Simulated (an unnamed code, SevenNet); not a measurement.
**How well does each level of theory give the elastic constant C11 of rhombohedral A7 Bi?**

Reference value: 69.3 GPa (measured, 4 K, not corrected to a static lattice; as tabulated in Arnaud et al. (2016), arXiv:1602.08959).

```
level (code)              value (GPa)  cell (Å³/atom)  difference (%)
------------------------  -----------  --------------  --------------
SevenNet-0 (SevenNet)            62.4           35.92           -10.0
SevenNet-l3i5 (SevenNet)         53.0           36.90             -24
LDA (unnamed code)                     78.5           33.50           +13.3
PBE (unnamed code)                     63.5           36.92            -8.4
PBEsol (unnamed code)                  73.4           34.43            +5.9
```

Nearest, and too close to rank with a margin of 5.0 % (twice that across the reference) picked here for doubts on the reference and the settings, and for temperature and zero-point motion: PBEsol (+5.9 %), PBE (-8.4 %), SevenNet-0 (-10.0 %). SevenNet-l3i5 (-24 %) lies farthest from it. Within 20 %: SevenNet-0, LDA, PBE, PBEsol.

The measured value isn't corrected to a static lattice, so vibrations enter the comparison.  Density-functional levels without +SOC have no spin–orbit coupling. LDA, PBE, PBEsol: the cell comes from a level without a dispersion term, which matters for the spacing of layers, chains or molecules. Each level is taken at its own relaxed cell. The unnamed code's density-functional and Hartree–Fock values are scalar-relativistic unless marked +SOC, with PAW data made under PBE.

Machine-learned potentials (SevenNet-0, SevenNet-l3i5) are trained on DFT data, which may include these solids.

Differences are worked out from the printed values.

The unnamed code is a quantum-chemistry and plane-wave program.
